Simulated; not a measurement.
# AlB (triplet): one geometry, many settings at distance B1–Al2 = 4.342 Å

What do other methods and options give for AlB (triplet) at this geometry, and how long do they take?

Computed with an electronic-structure code, Gaussian basis. Level: the settings change from run to run.

13 further runs of the same task are left out: 1 for a known fault of the program, 1 for a mislabelled method, 9 that didn't finish, 2 set aside as unsound or not needed.

## Step 1: The geometry

The geometry derives from a PBE0/def2-TZVP stationary point (not a proven minimum). One bond is set to the value named and the two fragments are kept rigid.

2 atoms, charge 0, spin multiplicity 3.

Atoms are counted from 1 here; the program's logs count them from 0.

No contacts short enough for the rule that draws bonds.

## Step 2: BCCD on ROHF/6-31G

Contents of in.yaml:

```yaml
crystal:
  periodic: [false, false, false]
  atoms:
    - {symbol: B, position_ang: [0.000000, 0.000000, 0.000000]}
    - {symbol: Al, position_ang: [0.000000, 0.000000, 4.342000]}
basis:
  gaussian: {orbitals: 6-31G}
magnetization: {spin_polarized: false, initial_magnetization: 2}
correlation: {method: bccd, electrons: valence}
```

The run is started by

```
> dft run in.yaml --threads 1 --pin off --events-out ev --progress --plain --max-ram 2393MiB
```

The program printed (excerpt; [...] marks lines left out):

```text
Functional definition: HF
  name "HF"
  cite "Fock, Z. Phys. 61, 126 (1930) doi:10.1007/BF01340294"
  parent pbe
[...]
264 factors; integrals over basis functions are off by at most 2.5e-4 eV
[...]
mean field -7248.45800960 eV, -266.3759186716 hartree, gradient 2.4e-6 eV, S^2 2.000000; 20 other end points of the search recorded, 0 dependent functions left out
[...]
determinant -7248.45800960 eV, -266.3759186716 hartree, with singles and doubles -7250.42091523 eV, -266.4480541229 hartree
determinant -7248.42439671 eV, -266.3746834206 hartree, with singles and doubles -7250.38929738 eV, -266.4468921882 hartree
determinant -7248.39781517 eV, -266.3737065668 hartree, with singles and doubles -7250.35037217 eV, -266.4454617132 hartree
determinant -7248.37716348 eV, -266.3729476314 hartree, with singles and doubles -7250.32782210 eV, -266.4446330133 hartree
determinant -7248.25156383 eV, -266.3683319294 hartree, with singles and doubles -7250.20208574 eV, -266.4400122876 hartree
determinant -7248.45800960 eV, -266.3759186716 hartree, with singles and doubles -7250.42212485 eV, -266.4480985758 hartree
determinant -7248.42439671 eV, -266.3746834206 hartree, with singles and doubles -7250.38998019 eV, -266.4469172813 hartree
determinant -7248.39781517 eV, -266.3737065668 hartree, with singles and doubles -7250.34996510 eV, -266.4454467539 hartree
determinant -7248.37716348 eV, -266.3729476314 hartree, with singles and doubles -7250.32767908 eV, -266.4446277576 hartree
determinant -7248.25156383 eV, -266.3683319294 hartree, with singles and doubles -7250.20330581 eV, -266.4400571242 hartree
6 core orbitals not correlated: weight in the atoms' cores, before any rotation towards them, 1.000 or more for the frozen orbitals, at most 0.000 for the correlated occupied ones
reference -7248.45800960 eV, -266.3759186716 hartree; 4, 2 occupied and 12, 14 virtual orbitals, 264 factors
second order -1.10234388 eV of doubles, -0.00294940 eV of singles
cycle   1  -1.96490372 eV  change   -7.9e-4 eV  update   2.3e-3
[...]
cycle  12  -1.96463878 eV  change   -2.3e-6 eV  update   4.8e-6
Total energy: -7250.42264839 eV, -266.4481178152 hartree
```

Wall time 2.3 s (1 thread of Arm Neoverse N1, shared host).

From the report: correlation -1.9646 eV; largest double amplitude 0.15.

## Step 3: CASSCF(6,6)/STO-3G

Contents of in.yaml:

```yaml
crystal:
  periodic: [false, false, false]
  atoms:
    - {symbol: B, position_ang: [0.000000, 0.000000, 0.000000]}
    - {symbol: Al, position_ang: [0.000000, 0.000000, 4.342000]}
basis:
  gaussian: {orbitals: STO-3G, point_charges: [{charge: 0.50, position_ang: [4.745, -0.323, -0.511]}]}
magnetization: {spin_polarized: false, initial_magnetization: 2}
correlation: {active_space: {window: {electrons: 6, orbitals: 6}}}
scf: {lower_state_search: off}
output: {forces: true}
```

The command is unchanged.

The program printed (excerpt; [...] marks lines left out):

```text
Functional definition: HF
  name "HF"
  cite "Fock, Z. Phys. 61, 126 (1930) doi:10.1007/BF01340294"
  parent pbe
[...]
148 factors; integrals over basis functions are off by at most 1.6e-5 eV
[...]
mean field -7156.85280840 eV, -263.0094896197 hartree, gradient 3.2e-6 eV, S^2 2.000000; 0 other end points of the search recorded, 0 dependent functions left out
reference -7156.85280840 eV, -263.0094896197 hartree; 10, 8 occupied and 4, 6 virtual orbitals, 148 factors
state -7157.94527781 eV, -263.0496371300 hartree
[...]
Total energy: -7157.94527781 eV, -263.0496371300 hartree
Atom 0 at     0.000000     0.000000     0.000000 Å, force     0.021658    -0.001474     0.055582 eV/Å
Atom 1 at     0.000000     0.000000     4.342000 Å, force     0.000868    -0.000059    -0.058803 eV/Å
Dipole moment:    -0.027970     0.001904     0.033949 e Å
Checks for a lower state left out: stability, starts, cluster_reference, orbital_swaps, neighbouring_geometries, increment
```

Run time: 0.24 s. Hardware: 1 thread of Arm Neoverse N1, shared host.

From the report: 400 determinants; active occupations 2.00, 1.88, 1.00, 1.00, 0.06, 0.06.

## Step 4: HF/aug-cc-pVDZ

Contents of in.yaml:

```yaml
crystal:
  periodic: [false, false, false]
  atoms:
    - {symbol: B, position_ang: [0.000000, 0.000000, 0.000000]}
    - {symbol: Al, position_ang: [0.000000, 0.000000, 4.342000]}
basis:
  gaussian: {orbitals: aug-cc-pVDZ}
magnetization: {spin_polarized: true, initial_magnetization: 2}
hamiltonian: {xc: hf}
accuracy: high
output: {orbitals: {seedname: orbitals}}
```

The command is unchanged.

The program printed (excerpt; [...] marks lines left out):

```text
Functional definition: HF
  name "HF"
  cite "Fock, Z. Phys. 61, 126 (1930) doi:10.1007/BF01340294"
  parent pbe
[...]
890 factors; integrals over basis functions are off by at most 3.8e-9 eV
[...]
mean field -7249.27920171 eV, -266.4060969250 hartree, gradient 2.0e-8 eV, S^2 2.029496; 9 other end points of the search recorded, 0 dependent functions left out
reference -7249.27920171 eV, -266.4060969250 hartree; 10, 8 occupied and 40, 42 virtual orbitals, 890 factors
Total energy: -7249.27920171 eV, -266.4060969250 hartree
```

Run time: 5.5 s. Hardware: 1 thread of Arm Neoverse N1, shared host.

From the report: ⟨S²⟩ of the determinant 2.029 (pure triplet: 2.00).

## Step 5: CCSDT(Q) on UHF/def2-SVPD

Contents of in.yaml:

```yaml
crystal:
  periodic: [false, false, false]
  atoms:
    - {symbol: B, position_ang: [0.000000, 0.000000, 0.000000]}
    - {symbol: Al, position_ang: [0.000000, 0.000000, 4.342000]}
basis:
  gaussian: {orbitals: def2-SVPD, fitting: {mean_field: def2-universal-jkfit}}
magnetization: {spin_polarized: true, initial_magnetization: 2}
correlation: {method: ccsdt_q, electrons: outside_noble_gas, diis_vectors: 12}
```

The command is unchanged.

The program printed (excerpt; [...] marks lines left out):

```text
Functional definition: HF
  name "HF"
  cite "Fock, Z. Phys. 61, 126 (1930) doi:10.1007/BF01340294"
  parent pbe
[...]
203 factors; integrals over basis functions are off by at most 1.7e-1 eV
[...]
mean field -7246.22595236 eV, -266.2938920810 hartree, gradient 1.8e-6 eV, S^2 2.028833; 37 other end points of the search recorded, 0 dependent functions left out
determinant -7246.22595236 eV, -266.2938920810 hartree, with singles and doubles -7249.15251795 eV, -266.4014413826 hartree
determinant -7246.21513283 eV, -266.2934944703 hartree, with singles and doubles -7249.12837023 eV, -266.4005539703 hartree
determinant -7246.17676748 eV, -266.2920845700 hartree, with singles and doubles -7249.08611509 eV, -266.3990011225 hartree
determinant -7246.15615886 eV, -266.2913272172 hartree, with singles and doubles -7249.06517024 eV, -266.3982314135 hartree
[...]
determinant -7246.15615886 eV, -266.2913272172 hartree, with singles and doubles -7249.06509925 eV, -266.3982288047 hartree
determinant -7246.03924735 eV, -266.2870307983 hartree, with singles and doubles -7248.97011689 eV, -266.3947382673 hartree
determinant -7244.69652527 eV, -266.2376866720 hartree, with singles and doubles -7248.68554838 eV, -266.3842805672 hartree
6 core orbitals not correlated: weight in the atoms' cores, before any rotation towards them, 1.000 or more for the frozen orbitals, at most 0.000 for the correlated occupied ones
reference -7246.22595236 eV, -266.2938920810 hartree; 4, 2 occupied and 34, 36 virtual orbitals, 203 factors
second order -1.89571771 eV of doubles, -0.00000000 eV of singles
cycle   1  -2.49839207 eV  change   -6.0e-1 eV  update   9.2e-2
[...]
cycle  31  -3.02057827 eV  change   -2.5e-8 eV  update   1.0e-7
perturbative correction -0.00842162 eV, -0.0003094889 hartree
Total energy: -7249.25495226 eV, -266.4052057740 hartree
```

It took 22 s on 1 thread of Arm Neoverse N1, shared host.

From the report: ⟨S²⟩ of the determinant 2.029 (pure triplet: 2.00); correlation -3.0290 eV; T1 0.032; largest double amplitude 0.21.

## Step 6: CCSDT on ROHF/cc-pVDZ

Contents of in.yaml:

```yaml
crystal:
  periodic: [false, false, false]
  atoms:
    - {symbol: B, position_ang: [0.000000, 0.000000, 0.000000]}
    - {symbol: Al, position_ang: [0.000000, 0.000000, 4.342000]}
basis:
  gaussian: {orbitals: cc-pVDZ}
magnetization: {spin_polarized: false, initial_magnetization: 2}
correlation: {method: ccsdt, electrons: all}
scf: {lower_state_search: light}
```

The command is unchanged.

The program printed (excerpt; [...] marks lines left out):

```text
Functional definition: HF
  name "HF"
  cite "Fock, Z. Phys. 61, 126 (1930) doi:10.1007/BF01340294"
  parent pbe
[...]
556 factors; integrals over basis functions are off by at most 1.0e-7 eV
[...]
mean field -7249.06610288 eV, -266.3982656873 hartree, gradient 1.5e-6 eV, S^2 2.000000; 29 other end points of the search recorded, 0 dependent functions left out
[...]
determinant -7249.06610288 eV, -266.3982656873 hartree, with singles and doubles -7252.27872540 eV, -266.5163273873 hartree
determinant -7249.06400047 eV, -266.3981884252 hartree, with singles and doubles -7252.26736762 eV, -266.5159099967 hartree
determinant -7249.02153143 eV, -266.3966277167 hartree, with singles and doubles -7252.22603877 eV, -266.5143911896 hartree
determinant -7248.99853618 eV, -266.3957826570 hartree, with singles and doubles -7252.20488488 eV, -266.5136137983 hartree
[...]
determinant -7249.06400047 eV, -266.3981884252 hartree, with singles and doubles -7252.26726182 eV, -266.5159061085 hartree
determinant -7249.02153143 eV, -266.3966277167 hartree, with singles and doubles -7252.22574209 eV, -266.5143802867 hartree
determinant -7248.99853618 eV, -266.3957826570 hartree, with singles and doubles -7252.20476261 eV, -266.5136093051 hartree
determinant -7248.87074203 eV, -266.3910863087 hartree, with singles and doubles -7252.09549470 eV, -266.5095937834 hartree
determinant -7247.62235017 eV, -266.3452087540 hartree, with singles and doubles -7251.81717859 eV, -266.4993658549 hartree
reference -7249.06610288 eV, -266.3982656873 hartree; 10, 8 occupied and 22, 24 virtual orbitals, 556 factors
second order -2.07043402 eV of doubles, -0.11024096 eV of singles
cycle   1  -2.82142796 eV  change   -6.4e-1 eV  update   8.9e-2
[...]
cycle  30  -3.30976336 eV  change   -9.9e-7 eV  update   1.1e-6
Total energy: -7252.37586624 eV, -266.5198972472 hartree
```

Run time: 50 s. Hardware: 1 thread of Arm Neoverse N1, shared host; peak memory 0.26 GiB.

From the report: correlation -3.3098 eV; T1 0.024; largest double amplitude 0.34.

## Step 7: The runs in one table

```
                                     level         correlated  functions  energy (eV)    time
                        BCCD on ROHF/6-31G            valence         22   -7250.4226   2.3 s
CASSCF(6,6)/STO-3G (beside a point charge)                            14   -7157.9453  0.24 s
                            HF/aug-cc-pVDZ                            50   -7249.2792   5.5 s
                 CCSDT(Q) on UHF/def2-SVPD  outside noble gas         44   -7249.2550    22 s
                     CCSDT on ROHF/cc-pVDZ                all         32   -7252.3759    50 s
```

## Step 8: Outcome

```
quantity                                               value
    runs                                                   5
quickest  CASSCF(6,6)/STO-3G (beside a point charge), 0.24 s
 slowest                         CCSDT on ROHF/cc-pVDZ, 50 s
```

Total energies in different bases, with other cores or another treatment of relativity can't be set against each other. CCSDT on ROHF/cc-pVDZ took 206 times as long as CASSCF(6,6)/STO-3G (beside a point charge); the jobs differ in more than the method.
